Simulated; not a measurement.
With the unnamed program at the r²SCAN+D4 level (PAW), Bi2Se3 in the trigonal phase (R-3m; Bi on 6c, Se on 3a, Se on 6c) relaxes to a = 4.149 Å, c = 29.471 Å. Bi has 6 nearest neighbours from 2.85 Å (octahedral); Se on 3a has 6 nearest neighbours from 3.08 Å (octahedral); Se on 6c has 3 nearest neighbours from 2.85 Å (trigonal pyramidal). Against the elements it lies at -0.44 eV/atom, with no fitted shifts.

The Kohn–Sham gap is 0.68 eV (direct). The valence maximum lies at Γ and the conduction minimum at Γ. The screened hybrid HSE06 puts the gap at 0.86 eV. Gap from r²SCAN+D4 with spin–orbit coupling: 0.03 eV. The electron mass is 0.11, 0.11, 0.56 mₑ (principal values). The hole mass is 0.30, 0.30, 0.45 mₑ (principal values).

An equation-of-state fit gives a bulk modulus of 25.6 GPa. The relaxed-ion elastic constants in GPa are C11 = 83.4, C12 = 23.8, C13 = 17.1, C14 = -8.2, C33 = 31.6, C44 = 16.1. The elastic constants imply a Debye temperature near 173 K. Bader charges are Bi +1.11, Se -0.91 to -0.66 e.

Measured, for comparison: gap (eV) 0.30 [temperature not stated; as given in Sudong Park, Byungki Ryu, Journal of the Korean Physical Society (2016), arXiv:1610.06451] against 0.68 (0.03 with spin–orbit coupling); HSE06 0.86; a (Å) 4.143 [temperature not stated; as given in Xin Luo, Michael B. Sullivan, Su Ying Quek, Physical Review B (2012), arXiv:1308.1523] against 4.149; c (Å) 28.636 [temperature not stated; as given in Xin Luo, Michael B. Sullivan, Su Ying Quek, Physical Review B (2012), arXiv:1308.1523] against 29.471. The calculation is for a static lattice.

The r²SCAN+D4 relaxation kept the symmetry of its start. The references are the lowest solids computed at this level, not always the standard phases. Spin–orbit coupling is left out wherever it is not named.

Potentials: the earlier of the program's two PAW sets. The files were generated under PBE; for other functionals the program regenerates the frozen cores, and for LDA and PBEsol the local potential too.
